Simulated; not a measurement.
AgI (wurtzite, P6_3mc), PBE in a plane-wave PAW code, all energies at zero smearing, with the estimated change up to a 700 eV cutoff added, with one set of potentials and settings (totals compare only within such a set). Cell of 4 atoms (2 Ag, 2 I): -30208.018 eV.

```csv
element,reference phase,E (eV/atom)
Ag,"R-3m, 3 atoms in the cell",-7590.5531
I,"Cmce, 4 atoms in the cell",-7512.9095
```

Formation energy per atom, worked out: (-30208.018 − 2×(-7590.5531) − 2×(-7512.9095))/4 = -0.273 eV/atom (-26 kJ per mol of atoms), at 0 K, without zero-point energy or fitted corrections.

Measured, for comparison: ΔH_f (eV/atom) -0.32 [room temperature; 298 K; as given in Amanda Wang, Ryan Kingsbury, Matthew McDermott et al., Scientific Reports (2021), doi:10.1038/s41598-021-94550-5] against -0.27. The calculation is for a static lattice.

Symmetry was held in the PBE relaxation. No spin polarisation was allowed. The references are the lowest solids computed at this level, not always the standard phases. Scalar-relativistic: spin–orbit coupling is off unless named, which matters more the heavier the elements.

Potentials: the later of the program's two PAW sets.
